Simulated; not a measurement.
# Ladder of methods for the band gap of fluorite BaF₂

Reference value: 10.5 eV (measured, temperature not stated, no zero-point or thermal correction; as tabulated in Aguado et al. (1999), arXiv:cond-mat/9901145).

What do LDA+SOC, BLYP, PBE-D3(BJ), r²SCAN+SOC, r²SCAN-D4, HSE06+SOC, r²SCANh, Hartree–Fock, G0W0@PBE+SOC give, and how far is each from the reference?


```json
[
 {"level (code)": "LDA+SOC", "value (eV)": "6.44 (indirect)", "cell (Å³/atom)": "19.86", "difference (eV)": "-4.06"},
 {"level (code)": "BLYP", "value (eV)": "6.89", "cell (Å³/atom)": "19.86", "difference (eV)": "-3.61"},
 {"level (code)": "PBE-D3(BJ)", "value (eV)": "6.81", "cell (Å³/atom)": "19.93", "difference (eV)": "-3.69"},
 {"level (code)": "r²SCAN+SOC", "value (eV)": "7.39 (indirect)", "cell (Å³/atom)": "19.86", "difference (eV)": "-3.11"},
 {"level (code)": "r²SCAN-D4", "value (eV)": "7.44", "cell (Å³/atom)": "19.69", "difference (eV)": "-3.06"},
 {"level (code)": "HSE06+SOC", "value (eV)": "8.73 (indirect)", "cell (Å³/atom)": "19.86", "difference (eV)": "-1.77"},
 {"level (code)": "r²SCANh", "value (eV)": "8.37", "cell (Å³/atom)": "19.86", "difference (eV)": "-2.13"},
 {"level (code)": "Hartree–Fock", "value (eV)": "17.64 (indirect)", "cell (Å³/atom)": "19.86", "difference (eV)": "+7.14"},
 {"level (code)": "G0W0@PBE+SOC", "value (eV)": "10.08", "cell (Å³/atom)": "19.86", "difference (eV)": "-0.42"}
]
```

Closest of the ranked levels: G0W0@PBE+SOC (-0.42 eV). Farthest off among them: Hartree–Fock (+7.14 eV).

Density-functional gaps are differences of (generalised) Kohn–Sham levels of a static lattice; semilocal ones lie below quasiparticle gaps as a rule. Measured gaps hold zero-point and thermal shifts unless a correction is named. Spin–orbit coupling is included only where a level's name says +SOC; with heavier elements it mostly lowers gaps and can invert bands.  G0W0@PBE+SOC: the correction to the complete basis was taken at k points off the band edges. G0W0@PBE+SOC: spin–orbit coupling enters as the shift of the gap found with a semilocal functional. Gaps not marked as indirect may be of either kind. Values are at the measured cell; PBE-D3(BJ) at the level's own relaxed cell; r²SCAN-D4 at the level's own equilibrium cell. Cutoffs and k meshes differ between the levels. The program's density-functional and Hartree–Fock values are scalar-relativistic unless marked +SOC, with PAW data made under PBE.

Differences are worked out from the printed values.

The program is an electronic-structure code.
